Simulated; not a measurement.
**Question.** YN (rock salt, space group No. 225) is relaxed with plane-wave PAW PBE. What lattice parameters of the conventional cell result?

**Answer.** a = 4.906 Å.

**Question.** Is it a metal or does it have a gap at this level?

**Answer.** A gap of 0.21 eV, indirect.

Measured, for comparison: a (Å) 4.877 [temperature not stated; as given in G. Soto, M.G. Moreno-Armenta, A. Reyes-Serrato, Computational Materials Science (2007), arXiv:cond-mat/0703568] against 4.906. The calculation is for a static lattice.

Space group Fm-3m (rock salt). Symmetry was held in the PBE relaxation. The run is not spin-polarised. Spin–orbit coupling is left out wherever it is not named.

Potentials: the later of the program's two PAW sets.
